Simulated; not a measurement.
# CH₂BN: single points with varied inputs, part 2 of 2

Gaussian basis; the settings change from run to run.

## Step 7: CCSDT/cc-pVDZ

Set apart from the defaults: density fitting with def2-universal-jkfit.

Input file in.yaml:

```yaml
crystal:
  periodic: [false, false, false]
  atoms:
    - {symbol: B, position_ang: [-0.670718, -0.126628, -0.276306]}
    - {symbol: C, position_ang: [0.617773, 0.294074, 0.208075]}
    - {symbol: N, position_ang: [0.354932, -0.980919, 0.239668]}
    - {symbol: H, position_ang: [-1.759455, -0.095879, -0.727952]}
    - {symbol: H, position_ang: [1.507367, 0.835651, 0.515115]}
basis:
  gaussian: {orbitals: cc-pVDZ, fitting: {mean_field: def2-universal-jkfit}}
hamiltonian: {xc: {name: HF}}
correlation: {method: ccsdt}
```

On the command line:

```console
$ dft run in.yaml --threads 2 --pin off --events-out ev --progress --plain --max-ram 4352MiB
```

What it wrote:

```text
Functional definition: HF
  name "HF"
  cite "Fock, Z. Phys. 61, 126 (1930) doi:10.1007/BF01340294"
  parent pbe
  exchange = exact_x
  correlation = 0
263 factors; integrals over basis functions are off by at most 2.2e-1 eV
mean field evaluation 1: about -3212.6108 eV, gradient 2.5e1 eV
mean field evaluation 2: about -3213.8970 eV, gradient 1.5e1 eV
mean field evaluation 4: about -3214.3676 eV, gradient 7.6e-1 eV
mean field evaluation 8: about -3212.6124 eV, gradient 2.5e1 eV
mean field -3214.37054993 eV, -118.1259389315 hartree, gradient 1.2e-6 eV, S^2 0.000000; 0 other end points of the search recorded, 0 dependent functions left out
3 core orbitals not correlated: weight in the atoms' cores, before any rotation towards them, 1.000 or more for the frozen orbitals, at most 0.000 for the correlated occupied ones
reference -3214.37054993 eV, -118.1259389315 hartree; 7, 7 occupied and 42, 42 virtual orbitals, 263 factors
second order -9.61704422 eV of doubles, -0.00000000 eV of singles
cycle   1  -9.85597164 eV  change   -2.4e-1 eV  update   9.0e-2
cycle   2  -10.39319947 eV  change   -5.4e-1 eV  update   4.0e-2
cycle   3  -10.64505362 eV  change   -2.5e-1 eV  update   1.7e-2
cycle   4  -10.62343766 eV  change    2.2e-2 eV  update   4.6e-3
cycle   5  -10.61998861 eV  change    3.4e-3 eV  update   2.4e-3
cycle   6  -10.62419577 eV  change   -4.2e-3 eV  update   7.5e-4
cycle   7  -10.62455121 eV  change   -3.6e-4 eV  update   3.7e-4
cycle   8  -10.62397569 eV  change    5.8e-4 eV  update   1.5e-4
cycle   9  -10.62390670 eV  change    6.9e-5 eV  update   7.9e-5
cycle  10  -10.62394650 eV  change   -4.0e-5 eV  update   3.1e-5
cycle  11  -10.62391510 eV  change    3.1e-5 eV  update   1.5e-5
cycle  12  -10.62393768 eV  change   -2.3e-5 eV  update   7.0e-6
cycle  13  -10.62394677 eV  change   -9.1e-6 eV  update   2.8e-6
cycle  14  -10.62394667 eV  change    9.8e-8 eV  update   1.1e-6
Total energy: -3224.99449661 eV, -118.5163617705 hartree
```

It took 12 s on 2 threads of Arm Neoverse V2, shared host; peak memory 0.38 GiB.

T1 0.011.

## Step 8: SPW92/ANO-RCC-VTZP

Options: high accuracy, the search for lower states set to full.

in.yaml: that of step 7 with these lines changed.

```diff
@@ -9,4 +9,6 @@
 basis:
-  gaussian: {orbitals: cc-pVDZ, fitting: {mean_field: def2-universal-jkfit}}
-hamiltonian: {xc: {name: HF}}
-correlation: {method: ccsdt}
+  gaussian: {orbitals: ANO-RCC-VTZP}
+hamiltonian: {xc: {name: SPW92}}
+accuracy: high
+scf: {lower_state_search: full}
+output: {forces: true}
```

Same command.

What it wrote:

```text
Functional definition: SPW92
  name "SPW92"
  cite "Dirac, Proc. Camb. Phil. Soc. 26, 376 (1930) doi:10.1017/S0305004100016108"
  cite "Slater, Phys. Rev. 81, 385 (1951) doi:10.1103/PhysRev.81.385"
  cite "Perdew & Wang, Phys. Rev. B 45, 13244 (1992) doi:10.1103/PhysRevB.45.13244"
  exchange = slater_x
  correlation = pw_c
2156 factors; integrals over basis functions are off by at most 2.9e-9 eV
mean field evaluation 1: about -3201.0477 eV, gradient 5.1e1 eV
mean field evaluation 2: about -3201.0471 eV, gradient 5.1e1 eV
mean field evaluation 4: about -3205.8434 eV, gradient 2.3e1 eV
mean field evaluation 8: about -3206.9663 eV, gradient 5.0e-1 eV
mean field evaluation 16: about -3206.9668 eV, gradient 1.7e-5 eV
mean field -3206.96684038 eV, -117.8538576239 hartree, gradient 4.1e-8 eV, S^2 0.000000; 0 other end points of the search recorded, 0 dependent functions left out
the calculation of the forces begins
reference -3206.96684487 eV, -117.8538577887 hartree; 10, 10 occupied and 108, 108 virtual orbitals, 2156 factors
Total energy: -3206.96684487 eV, -117.8538577887 hartree
Relativity: scalar
Atom 0 at    -0.670718    -0.126628    -0.276306 Å, force     0.191973     0.010875     0.077618 eV/Å
Atom 1 at     0.617773     0.294074     0.208075 Å, force    -0.251403    -0.101793    -0.091783 eV/Å
Atom 2 at     0.354932    -0.980919     0.239668 Å, force    -0.025990    -0.073470    -0.002710 eV/Å
Atom 3 at    -1.759455    -0.095879    -0.727952 Å, force    -0.196508    -0.009229    -0.079887 eV/Å
Atom 4 at     1.507367     0.835651     0.515115 Å, force     0.281927     0.173617     0.096762 eV/Å
Dipole moment:     0.040201     0.348102    -0.021601 e Å
```

Run time: 43 s. Hardware: 2 threads of Arm Neoverse V2, shared host.

Largest force 0.345 eV/Å, dipole 1.69 D.

## Step 9: r2SCAN/def2-mTZVPP

This run has multiplicity 3, atoms shaken by 0.08 Å, density fitting with def2-universal-jkfit, a grid of angular degree 47, the search for lower states set to off.

Input file in.yaml:

```yaml
crystal:
  periodic: [false, false, false]
  atoms:
    - {symbol: B, position_ang: [-0.739755, -0.043524, -0.383232]}
    - {symbol: C, position_ang: [0.687074, 0.277471, 0.254796]}
    - {symbol: N, position_ang: [0.385380, -0.895727, 0.240466]}
    - {symbol: H, position_ang: [-1.695873, -0.224507, -0.700229]}
    - {symbol: H, position_ang: [1.321117, 0.916025, 0.566738]}
basis:
  gaussian: {orbitals: def2-mTZVPP, fitting: {mean_field: def2-universal-jkfit}, final_grid: {core_spheres: 20, valence_spheres: 16, degree: 47}}
magnetization: {spin_polarized: true, initial_magnetization: 2}
hamiltonian: {xc: {name: r2SCAN}}
scf: {lower_state_search: off}
```

Same command.

What it wrote:

```text
Functional definition: r2SCAN
  name "r2SCAN"
  cite "Furness, Kaplan, Ning, Perdew & Sun, J. Phys. Chem. Lett. 11, 8208 (2020) doi:10.1021/acs.jpclett.0c02405"
  cite "Furness, Kaplan, Ning, Perdew & Sun, J. Phys. Chem. Lett. 11, 9248 (2020) doi:10.1021/acs.jpclett.0c03077"
  parent r2scan
  parameter k0 = 0.174
  parameter k1 = 0.065
  parameter a1 = 4.9479
  exchange = r2scan_x(k0 = k0, k1 = k1, a1 = a1)
  correlation = r2scan_c
these checks for a lower state are left out or cut short: stability, starts, cluster_reference, orbital_swaps, neighbouring_geometries, increment
263 factors; integrals over basis functions are off by at most 4.0e-1 eV
mean field evaluation 1: about -3221.2254 eV, gradient 4.0e1 eV
mean field evaluation 2: about -3185.5669 eV, gradient 8.7e1 eV
mean field evaluation 4: about -3227.6725 eV, gradient 1.4e1 eV
mean field evaluation 8: about -3228.7822 eV, gradient 6.2e-1 eV
mean field evaluation 16: about -3228.7889 eV, gradient 1.5e-4 eV
mean field -3228.78890027 eV, -118.6558035331 hartree, gradient 8.1e-6 eV, S^2 2.031898; 0 other end points of the search recorded, 0 dependent functions left out
reference -3228.78891403 eV, -118.6558040387 hartree; 11, 9 occupied and 61, 63 virtual orbitals, 263 factors
Total energy: -3228.78891403 eV, -118.6558040387 hartree
Checks for a lower state left out: stability, starts, cluster_reference, orbital_swaps, neighbouring_geometries, increment
```

Run time: 1.2 s. Hardware: 2 threads of Arm Neoverse V2, shared host.

⟨S²⟩ 2.032.

## Step 10: MP2/def2-SVP

Options: charge +1, multiplicity 2, relativity set to scalar.

Input file in.yaml:

```yaml
crystal:
  periodic: [false, false, false]
  atoms:
    - {symbol: B, position_ang: [-0.670718, -0.126628, -0.276306]}
    - {symbol: C, position_ang: [0.617773, 0.294074, 0.208075]}
    - {symbol: N, position_ang: [0.354932, -0.980919, 0.239668]}
    - {symbol: H, position_ang: [-1.759455, -0.095879, -0.727952]}
    - {symbol: H, position_ang: [1.507367, 0.835651, 0.515115]}
basis:
  gaussian: {orbitals: def2-SVP}
total_charge: 1
magnetization: {spin_polarized: true, initial_magnetization: 1}
hamiltonian: {xc: {name: HF}, pseudopotentials: {relativity: scalar}}
correlation: {method: mp2}
output: {forces: true}
```

Launched as before.

What it wrote:

```text
Functional definition: HF
  name "HF"
  cite "Fock, Z. Phys. 61, 126 (1930) doi:10.1007/BF01340294"
  parent pbe
  exchange = exact_x
  correlation = 0
535 factors; integrals over basis functions are off by at most 1.1e-3 eV
mean field evaluation 1: about -3200.3658 eV, gradient 2.3e1 eV
mean field evaluation 2: about -3200.5213 eV, gradient 2.3e1 eV
mean field evaluation 4: about -3203.4032 eV, gradient 3.2e0 eV
mean field evaluation 8: about -3203.5715 eV, gradient 5.9e-1 eV
mean field evaluation 16: about -3203.6064 eV, gradient 1.3e-6 eV
mean field -3203.60636914 eV, -117.7303625834 hartree, gradient 2.4e-6 eV, S^2 0.799138; 1 other end points of the search recorded, 0 dependent functions left out
3 core orbitals not correlated: weight in the atoms' cores, before any rotation towards them, 1.000 or more for the frozen orbitals, at most 0.000 for the correlated occupied ones
reference -3203.60636914 eV, -117.7303625834 hartree; 7, 6 occupied and 42, 43 virtual orbitals, 535 factors
second order -8.92047345 eV of doubles, -0.00000000 eV of singles
the calculation of the forces begins
Total energy: -3212.52684258 eV, -118.0581839361 hartree
Relativity: scalar
Atom 0 at    -0.670718    -0.126628    -0.276306 Å, force    -4.796818    -2.455401    -1.705957 eV/Å
Atom 1 at     0.617773     0.294074     0.208075 Å, force     4.483502    -4.247521     2.312382 eV/Å
Atom 2 at     0.354932    -0.980919     0.239668 Å, force     0.204490     5.072887    -0.472275 eV/Å
Atom 3 at    -1.759455    -0.095879    -0.727952 Å, force    -0.021613     0.442047    -0.057342 eV/Å
Atom 4 at     1.507367     0.835651     0.515115 Å, force     0.130440     1.187988    -0.076809 eV/Å
Dipole moment:     0.033755     0.430005    -0.033229 e Å
```

It took 0.5 s on 2 threads of Arm Neoverse V2, shared host.

Largest force 6.595 eV/Å, ⟨S²⟩ 0.799.

## Step 11: All runs side by side

```
             level  charge  multiplicity              geometry  functions  energy (eV)    time
 B3LYP/aug-cc-pVDZ       0             1               relaxed         87    -3234.670   0.5 s
  SPW92/def2-TZVPD      -1             2               relaxed        129    -3204.838   4.4 s
 wB97X/aug-cc-pVTZ       0             1               relaxed        184    -3234.369    22 s
   PBE0/def2-TZVPP       0             1  scaled, point charge        121    -3230.167   1.1 s
      HSE06/6-31G*       0             1               relaxed         49    -3229.908  0.55 s
     CCSDT/cc-pVDZ       0             1               relaxed         52    -3224.994    12 s
SPW92/ANO-RCC-VTZP       0             1               relaxed        118    -3206.967    43 s
r2SCAN/def2-mTZVPP       0             3                shaken         72    -3228.789   1.2 s
      MP2/def2-SVP       1             2               relaxed         52    -3212.527   0.5 s
```

## Step 12: What came out

The summary covers parts 1 to 2.

| quantity | value |
| --- | --- |
| runs | 9 |
| quickest | B3LYP/aug-cc-pVDZ, 0.5 s |
| slowest | SPW92/ANO-RCC-VTZP, 43 s |
| spread of total energies, same state and geometry | 27.7 eV |
| dipole, same state and geometry | 1.66 to 1.79 D |

What this shows: Run time spans a factor of 85, from B3LYP/aug-cc-pVDZ to SPW92/ANO-RCC-VTZP. The jobs differ in tasks and options as well as level. Total energies at one charge and spin differ by 28 eV between levels, so only differences within one level mean anything. At the PBE0-D4/def2-TZVP geometry and in the same state, runs without warnings or point charges leave forces up to 0.60 eV/Å (HSE06/6-31G*). At that geometry and state the dipole changes by 8 % between the lowest and highest value.
